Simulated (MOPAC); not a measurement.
**MNDO run of C2H3Cl3 (1,1,1-trichloroethane)**

What is the adiabatic ionisation energy of C2H3Cl3 (1,1,1-trichloroethane) at MNDO? 

The calculation is run with MOPAC 23.2.5.

3 further runs of the same task are left out: 3 set aside as unsound or not needed.

**The experiment to reproduce.**

NIST CCCBDB quotes, for the gas: dipole moment 1.78 D.

CRC Handbook of Chemistry and Physics quotes, for the gas at 298.15 K: heat of formation -34.5 kcal/mol.

The runs below are set against these values where they give the same quantity.

**1. Starting point**

C2H3Cl3: 8 atoms, total charge 0, spin state singlet. As SMILES, `CC(Cl)(Cl)Cl`. All atoms were displaced at random from a relaxed shape. The run starts from this shape.

Bond lengths: C1–C2 1.525 Å, C2–Cl3 1.789 Å, C2–Cl4 1.780 Å, C2–Cl5 1.772 Å, C1–H6 1.079 Å, C1–H7 1.084 Å, C1–H8 1.096 Å. Some angles: C1–C2–Cl3 109.9°, C1–C2–Cl4 110.7°, C1–C2–Cl5 111.0°, Cl3–C2–Cl4 108.0°, Cl3–C2–Cl5 108.3°, Cl4–C2–Cl5 108.9°, C2–C1–H6 110.3°, C2–C1–H7 109.4°, C2–C1–H8 109.4°, H6–C1–H7 109.7°.

**2. A geometry optimisation at MNDO**

Contents of c2h3cl3.mop:

```
MNDO PRECISE GNORM=0.01 DISP MULLIK CYCLES=300 AUX(PRECISION=6) THREADS=1
optimise of C2H3Cl3

C     -0.218168    -0.408116     0.725542
C      0.164767     0.314982    -0.560843
Cl    -0.236349     2.052789    -0.424548
Cl    -0.732700    -0.349821    -1.947109
Cl     1.901889     0.167679    -0.879425
H     -1.274137    -0.296301     0.917830
H      0.028107    -1.459798     0.635340
H      0.355499     0.006846     1.561768
```

On the command line:

```console
$ mopac c2h3cl3.mop
```

c2h3cl3.out, shortened:

```text
MOPAC v23.2.5
MNDO CALCULATION RESULTS
[...]
 *  GNORM      - EXIT WHEN GRADIENT NORM DROPS BELOW 0.010
[...]
           Empirical Formula: C2 H3 Cl3  =     8 atoms
      MOLECULAR POINT GROUP   :   C3v
[...]
 CYCLE:     1 TIME:   0.008 TIME LEFT:  2.00D  GRAD.:    50.979 HEAT: -30.06634
[...]
 CYCLE:    33 TIME:   0.000 TIME LEFT:  2.00D  GRAD.:     0.008 HEAT: -31.50485
[...]
     SCF FIELD WAS ACHIEVED
[...]
                              SUM =        -31.50485 KCAL/MOL = FINAL HEAT OF FORMATION
          TOTAL ENERGY            =      -1362.80965 EV
          ELECTRONIC ENERGY       =      -3665.46247 EV
          CORE-CORE REPULSION     =       2302.65282 EV
          COSMO AREA              =        131.88 SQUARE ANGSTROMS
          COSMO VOLUME            =        126.77 CUBIC ANGSTROMS
          GRADIENT NORM           =          0.00812          =       0.00287 PER ATOM
          IONIZATION POTENTIAL    =         12.789876 EV
          HOMO LUMO ENERGIES (EV) =        -12.790 -0.567
          NO. OF FILLED LEVELS    =         16
          MOLECULAR WEIGHT        =        133.4047         POINT GROUP:  C3v
[...]
                             CARTESIAN COORDINATES
   1    C       -0.218720355    -0.419992880     0.742777173
   2    C        0.157105415     0.318262067    -0.549995961
   3   Cl       -0.233053968     2.066591799    -0.434092246
   4   Cl       -0.733127991    -0.348797329    -1.958835299
   5   Cl        1.913023395     0.171091705    -0.892654253
   6    H       -1.304064925    -0.325708638     0.948619741
   7    H        0.024961354    -1.498796654     0.665081445
   8    H        0.333887174    -0.003244845     1.608908289
           Empirical Formula: C2 H3 Cl3  =     8 atoms
      MOLECULAR POINT GROUP   :   C3v
[...]
              NET ATOMIC CHARGES AND DIPOLE CONTRIBUTIONS
  ATOM NO.   TYPE          CHARGE      No. of ELECS.   s-Pop       p-Pop
    1          C           0.017756        3.9822     1.22531     2.75693
    2          C           0.224088        3.7759     1.26900     2.50691
    3         Cl          -0.116779        7.1168     1.98627     5.13051
    4         Cl          -0.116773        7.1168     1.98627     5.13051
    5         Cl          -0.116778        7.1168     1.98627     5.13051
    6          H           0.036161        0.9638     0.96384
    7          H           0.036163        0.9638     0.96384
    8          H           0.036161        0.9638     0.96384
 DIPOLE           X         Y         Z       TOTAL
 POINT-CHG.    -0.545    -1.070     1.874     2.226
 HYBRID         0.036     0.071    -0.123     0.147
 SUM           -0.509    -1.000     1.750     2.079
[...]
 * JOB ENDED NORMALLY *
[...]
```

Run time: 0.08 s. Hardware: 1 thread of Arm Neoverse V1, shared host.

Steps, from the record of the run:

```
step  energy from the first frame kept (eV)  largest force (eV/Å)
   0                                 0.0000                1.2094
   2                                -0.0538                0.2202
   4                                -0.0585                0.2784
   6                                -0.0603                0.2523
   8                                -0.0620                0.0549
  10                                -0.0622                0.0298
  12                                -0.0623                0.0183
  14                                -0.0623                0.0056
  16                                -0.0624                0.0047
  18                                -0.0624                0.0029
  20                                -0.0624                0.0032
  22                                -0.0624                0.0029
  24                                -0.0624                0.0030
  26                                -0.0624                0.0044
  28                                -0.0624                0.0021
  30                                -0.0624                0.0008
  32                                -0.0624                0.0002
```

After the run. Bond lengths: C1–C2 1.535 Å, C2–Cl3 1.795 Å, C2–Cl4 1.795 Å, C2–Cl5 1.795 Å, C1–H6 1.109 Å, C1–H7 1.109 Å, C1–H8 1.109 Å. Some angles: C1–C2–Cl3 111.1°, C1–C2–Cl4 111.1°, C1–C2–Cl5 111.1°, Cl3–C2–Cl4 107.7°, Cl3–C2–Cl5 107.7°, Cl4–C2–Cl5 107.7°, C2–C1–H6 110.8°, C2–C1–H7 110.8°, C2–C1–H8 110.8°, H6–C1–H7 108.1°.

**3. The doublet cation: a geometry optimisation at MNDO**

Contents of run.mop:

```
GNORM=0.05 CYCLES=300 DISP CHARGE=1 MNDO AUX(PRECISION=6) THREADS=1


C     -0.218720 1    -0.419993 1     0.742777 1
C      0.157105 1     0.318262 1    -0.549996 1
Cl    -0.233054 1     2.066592 1    -0.434092 1
Cl    -0.733128 1    -0.348797 1    -1.958835 1
Cl     1.913023 1     0.171092 1    -0.892654 1
H     -1.304065 1    -0.325709 1     0.948620 1
H      0.024961 1    -1.498797 1     0.665081 1
H      0.333887 1    -0.003245 1     1.608908 1
```

On the command line:

```console
$ mopac run.mop
```

run.out:

```text
MOPAC v23.2.5
MNDO CALCULATION RESULTS

 *  MNDO       - The MNDO Hamiltonian to be used
 *
 *
 *
 *                 CHARGE ON SYSTEM = +1
 *
 *
 *
 *  THREADS=1  - MULTI-THREADING NOT USED
 *  CYCLES=    - DO A MAXIMUM OF 300 STEPS
 *  GNORM      - EXIT WHEN GRADIENT NORM DROPS BELOW 0.050
 *  AUX        - OUTPUT AUXILIARY INFORMATION
 *  DISP       - PRINT DISPERSION AND HYDROGEN BOND ENERGIES
GNORM=0.05 CYCLES=300 DISP CHARGE=1 MNDO AUX(PRECISION=6) THREADS=1

   ATOM   CHEMICAL          X               Y               Z
  NUMBER   SYMBOL      (ANGSTROMS)     (ANGSTROMS)     (ANGSTROMS)

     1       C         -0.21872000  *  -0.41999300  *   0.74277700  *
     2       C          0.15710500  *   0.31826200  *  -0.54999600  *
     3      Cl         -0.23305400  *   2.06659200  *  -0.43409200  *
     4      Cl         -0.73312800  *  -0.34879700  *  -1.95883500  *
     5      Cl          1.91302300  *   0.17109200  *  -0.89265400  *
     6       H         -1.30406500  *  -0.32570900  *   0.94862000  *
     7       H          0.02496100  *  -1.49879700  *   0.66508100  *
     8       H          0.33388700  *  -0.00324500  *   1.60890800  *

          CARTESIAN COORDINATES

    NO.       ATOM           X           Y           Z

     1         C         -0.2187     -0.4200      0.7428
     2         C          0.1571      0.3183     -0.5500
     3        Cl         -0.2331      2.0666     -0.4341
     4        Cl         -0.7331     -0.3488     -1.9588
     5        Cl          1.9130      0.1711     -0.8927
     6         H         -1.3041     -0.3257      0.9486
     7         H          0.0250     -1.4988      0.6651
     8         H          0.3339     -0.0032      1.6089

           Empirical Formula: C2 H3 Cl3  =     8 atoms

      MOLECULAR POINT GROUP   :   C3v

          UHF CALCULATION, NO. OF ALPHA ELECTRONS =   16
                           NO. OF BETA  ELECTRONS =   15

          Geometry optimization using EF

          DIAGONAL MATRIX USED AS START HESSIAN

 CYCLE:     1 TIME:   0.102 TIME LEFT:  2.00D  GRAD.:    76.432 HEAT:  256.1522
 CYCLE:     2 TIME:   0.000 TIME LEFT:  2.00D  GRAD.:   107.306 HEAT:  255.6658
 CYCLE:     3 TIME:   0.000 TIME LEFT:  2.00D  GRAD.:    89.365 HEAT:  253.2819
 CYCLE:     4 TIME:   0.000 TIME LEFT:  2.00D  GRAD.:    41.919 HEAT:  250.7647
 CYCLE:     5 TIME:   0.008 TIME LEFT:  2.00D  GRAD.:    60.206 HEAT:  250.3741
 CYCLE:     6 TIME:   0.000 TIME LEFT:  2.00D  GRAD.:    36.250 HEAT:  248.7266
 CYCLE:     7 TIME:   0.000 TIME LEFT:  2.00D  GRAD.:    50.147 HEAT:  246.8532
 CYCLE:     8 TIME:   0.008 TIME LEFT:  2.00D  GRAD.:    71.497 HEAT:  242.8222
 CYCLE:     9 TIME:   0.008 TIME LEFT:  2.00D  GRAD.:    76.915 HEAT:  241.2811
 CYCLE:    10 TIME:   0.000 TIME LEFT:  2.00D  GRAD.:    42.779 HEAT:  238.8426
 CYCLE:    11 TIME:   0.000 TIME LEFT:  2.00D  GRAD.:    27.164 HEAT:  236.3260
 CYCLE:    12 TIME:   0.000 TIME LEFT:  2.00D  GRAD.:    39.860 HEAT:  236.1809
 CYCLE:    13 TIME:   0.008 TIME LEFT:  2.00D  GRAD.:    45.908 HEAT:  235.8098
 CYCLE:    14 TIME:   0.000 TIME LEFT:  2.00D  GRAD.:    23.073 HEAT:  235.5084
 CYCLE:    15 TIME:   0.000 TIME LEFT:  2.00D  GRAD.:    30.033 HEAT:  235.3955
 CYCLE:    16 TIME:   0.000 TIME LEFT:  2.00D  GRAD.:    10.751 HEAT:  235.0720
 CYCLE:    17 TIME:   0.008 TIME LEFT:  2.00D  GRAD.:     8.482 HEAT:  234.9712
 CYCLE:    18 TIME:   0.000 TIME LEFT:  2.00D  GRAD.:     6.493 HEAT:  234.8651
 CYCLE:    19 TIME:   0.000 TIME LEFT:  2.00D  GRAD.:     4.057 HEAT:  234.7716
 CYCLE:    20 TIME:   0.000 TIME LEFT:  2.00D  GRAD.:     2.738 HEAT:  234.7542
 CYCLE:    21 TIME:   0.000 TIME LEFT:  2.00D  GRAD.:     2.013 HEAT:  234.7359
 CYCLE:    22 TIME:   0.008 TIME LEFT:  2.00D  GRAD.:     1.443 HEAT:  234.7293
 CYCLE:    23 TIME:   0.000 TIME LEFT:  2.00D  GRAD.:     0.742 HEAT:  234.7244
 CYCLE:    24 TIME:   0.000 TIME LEFT:  2.00D  GRAD.:     0.645 HEAT:  234.7231
 CYCLE:    25 TIME:   0.000 TIME LEFT:  2.00D  GRAD.:     0.574 HEAT:  234.7221
 CYCLE:    26 TIME:   0.000 TIME LEFT:  2.00D  GRAD.:     0.425 HEAT:  234.7216
 CYCLE:    27 TIME:   0.008 TIME LEFT:  2.00D  GRAD.:     0.270 HEAT:  234.7213
 CYCLE:    28 TIME:   0.000 TIME LEFT:  2.00D  GRAD.:     0.135 HEAT:  234.7212
 CYCLE:    29 TIME:   0.000 TIME LEFT:  2.00D  GRAD.:     0.045 HEAT:  234.7212

     GRADIENT =  0.04542 IS LESS THAN CUTOFF =  0.05000

 -------------------------------------------------------------------------------
 GNORM=0.05 CYCLES=300 DISP CHARGE=1 MNDO AUX(PRECISION=6) THREADS=1

     GEOMETRY OPTIMISED USING EIGENVECTOR FOLLOWING (EF).
     SCF FIELD WAS ACHIEVED

                              MNDO CALCULATION

          FINAL HEAT OF FORMATION =        234.72121 KCAL/MOL =     982.07353 KJ/MOL

          TOTAL ENERGY            =     -31160.91106 KCAL/MOL = ELECTRONIC ENERGY + CORE-CORE REPULSION
          ENERGY OF ATOMS         =      31395.63227 KCAL/MOL
                              SUM =        234.72121 KCAL/MOL
          DISPERSION ENERGY       =          0.00000 KCAL/MOL
                              SUM =        234.72121 KCAL/MOL = FINAL HEAT OF FORMATION

          TOTAL ENERGY            =      -1351.26500 EV
          ELECTRONIC ENERGY       =      -3675.88550 EV
          CORE-CORE REPULSION     =       2324.62050 EV
          COSMO AREA              =        130.74 SQUARE ANGSTROMS
          COSMO VOLUME            =        124.86 CUBIC ANGSTROMS

          GRADIENT NORM           =          0.04542          =       0.01606 PER ATOM
          IONIZATION POTENTIAL    =         18.463611 EV
          ALPHA SOMO LUMO (EV)    =        -18.464 -7.559
          BETA  SOMO LUMO (EV)    =        -18.508 -9.663
          NO. OF ALPHA ELECTRONS  =         16
          NO. OF BETA  ELECTRONS  =         15
          MOLECULAR WEIGHT        =        133.4047         POINT GROUP:  Cs

          MOLECULAR DIMENSIONS (Angstroms)

            Atom       Atom       Distance
            H     6   Cl     5     3.80734
            H     8   Cl     4     3.67333
            H     7   Cl     3     3.42379

          SCF CALCULATIONS        =         34

          WALL-CLOCK TIME         =      0.164 SECONDS
          COMPUTATION TIME        =      0.167 SECONDS

   ATOM   CHEMICAL          X               Y               Z
  NUMBER   SYMBOL      (ANGSTROMS)     (ANGSTROMS)     (ANGSTROMS)

     1       C         -0.30410305  *  -0.51783643  *   0.77178682  *
     2       C          0.02301123  *   0.16785193  *  -0.55036328  *
     3      Cl          0.11798773  *   2.00830661  *  -0.49921334  *
     4      Cl         -0.81205801  *  -0.43133993  *  -1.95540421  *
     5      Cl          1.80900769  *   0.50204797  *  -0.86203857  *
     6       H         -1.38981387  *  -0.41703795  *   0.98692197  *
     7       H         -0.05857413  *  -1.59959438  *   0.70275233  *
     8       H          0.26386607  *  -0.08174841  *   1.61836059  *

                             CARTESIAN COORDINATES

   1    C       -0.304103046    -0.517836428     0.771786824
   2    C        0.023011225     0.167851926    -0.550363277
   3   Cl        0.117987731     2.008306608    -0.499213342
   4   Cl       -0.812058012    -0.431339928    -1.955404213
   5   Cl        1.809007688     0.502047966    -0.862038570
   6    H       -1.389813870    -0.417037952     0.986921966
   7    H       -0.058574131    -1.599594382     0.702752333
   8    H        0.263866074    -0.081748406     1.618360592

           Empirical Formula: C2 H3 Cl3  =     8 atoms

      MOLECULAR POINT GROUP   :   Cs

          ALPHA EIGENVALUES
 -42.16934 -34.77675 -33.82837 -32.68892 -30.11108 -24.86193 -22.91495 -22.89055
 -21.89080 -19.90703 -19.79426 -19.37686 -19.25522 -18.64562 -18.53376 -18.46361
  -7.55856  -7.47989  -5.96351  -2.93271  -1.55817  -1.55469  -0.00094

           BETA EIGENVALUES
 -42.11230 -34.10865 -32.51942 -32.47621 -29.75040 -24.07910 -22.73309 -22.47585
 -20.69365 -19.71908 -19.55577 -19.33878 -19.09499 -18.52899 -18.50833  -9.66342
  -7.35466  -7.33376  -5.98239  -2.94966  -1.55906  -1.55762  -0.00233

              NET ATOMIC CHARGES AND DIPOLE CONTRIBUTIONS

  ATOM NO.   TYPE          CHARGE      No. of ELECS.   s-Pop       p-Pop
    1          C          -0.008015        4.0080     1.22985     2.77816
    2          C           0.205558        3.7944     1.31379     2.48065
    3         Cl           0.221533        6.7785     1.99211     4.78636
    4         Cl           0.100556        6.8994     1.98708     4.91237
    5         Cl           0.221561        6.7784     1.99211     4.78633
    6          H           0.091833        0.9082     0.90817
    7          H           0.091810        0.9082     0.90819
    8          H           0.075164        0.9248     0.92484
 DIPOLE           X         Y         Z       TOTAL
 POINT-CHG.    -0.109    -0.697     2.381     2.483
 HYBRID         0.201     0.283    -0.235     0.419
 SUM            0.092    -0.414     2.146     2.188

          ATOMIC ORBITAL ELECTRON POPULATIONS

     Atom    s        px        py        pz
    1  C   1.22985   1.00028   0.95957   0.81831
    2  C   1.31379   0.72347   0.74703   1.01016
    3 Cl   1.99211   1.59022   1.21676   1.97937
    4 Cl   1.98708   1.72605   1.83977   1.34655
    5 Cl   1.99211   1.22647   1.59175   1.96811
    6  H   0.90817
    7  H   0.90819
    8  H   0.92484

                    (SZ)    =    0.500000
                    (S**2)  =    0.754627

          ATOMIC ORBITAL SPIN POPULATIONS

    Atom   Total    s     px     py     pz
         Atomic
    1  C  0.0006  0.000  0.000 -0.000  0.001
    2  C -0.0408 -0.003 -0.016 -0.019 -0.002
    3 Cl  0.5236  0.001  0.376  0.131  0.016
    4 Cl -0.0042 -0.000 -0.003 -0.003  0.002
    5 Cl  0.5235  0.001  0.184  0.330  0.010
    6  H -0.0012 -0.001
    7  H -0.0013 -0.001
    8  H -0.0002 -0.000

 *                    *
 * JOB ENDED NORMALLY *
 *                    *

 TOTAL JOB TIME:             0.17 SECONDS

 == MOPAC DONE ==
```

Run time: 0.2 s. Hardware: 1 thread of Arm Neoverse V1, shared host.

Steps, from the record of the run:

```
step  energy from the first frame kept (eV)  largest force (eV/Å)
   0                                 0.0000                2.7565
   2                                -0.1245                2.6596
   4                                -0.2506                1.6505
   6                                -0.4032                1.3254
   8                                -0.6449                2.0707
  10                                -0.8597                0.5931
  12                                -0.8821                1.4245
  14                                -0.9001                0.7548
  16                                -0.9185                0.1892
  18                                -0.9272                0.0933
  20                                -0.9287                0.0524
  22                                -0.9292                0.0163
  24                                -0.9293                0.0130
  26                                -0.9293                0.0077
  28                                -0.9293                0.0010
```

After the run. Bond lengths: C1–C2 1.525 Å, C2–Cl3 1.844 Å, C2–Cl4 1.741 Å, C2–Cl5 1.844 Å, C1–H6 1.111 Å, C1–H7 1.111 Å, C1–H8 1.109 Å. Some angles: C1–C2–Cl3 115.8°, C1–C2–Cl4 116.2°, C1–C2–Cl5 115.8°, Cl3–C2–Cl4 113.0°, Cl3–C2–Cl5 76.9°, Cl4–C2–Cl5 113.0°, C2–C1–H6 109.7°, C2–C1–H7 109.7°, C2–C1–H8 112.0°, H6–C1–H7 108.4°.

**4. What came out**

Level: MNDO.

| quantity | value |
| --- | --- |
| run 1, MNDO: total energy at the end | -50.08233 Eh |
| run 1, MNDO: dipole moment | 2.08 D |
| run 1, MNDO: HOMO energy | -12.79 eV |
| run 1, MNDO: LUMO energy | -0.57 eV |
| run 1, MNDO: HOMO–LUMO gap | 12.22 eV |
| run 1, MNDO: heat of formation | -31.5 kcal/mol |
| doublet cation: total energy at the end | -49.65807 Eh |
| doublet cation: HOMO energy (over α and β) | -18.46 eV |
| doublet cation: LUMO energy (over α and β) | -9.66 eV |
| doublet cation: heat of formation | 234.7 kcal/mol |
| doublet cation: ⟨S²⟩ | 0.755 |
| adiabatic ionisation energy (to the doublet cation, no zero-point term) | 11.545 eV |

The adiabatic ionisation energy (to the doublet cation, no zero-point term) is 11.54 eV (1114 kJ/mol). The optimisation (run 1, MNDO) took 32 steps and changed the energy by -0.062 eV. Experiment gives 1.78 D for the dipole moment (NIST CCCBDB), so the computed value is 0.30 D (17 %) too high. The measured heat of formation at 298 K is -34.5 kcal/mol (CRC Handbook of Chemistry and Physics); the method is off by +3.0 kcal/mol. The optimisation (doublet cation) took 28 steps and changed the energy by -0.929 eV.
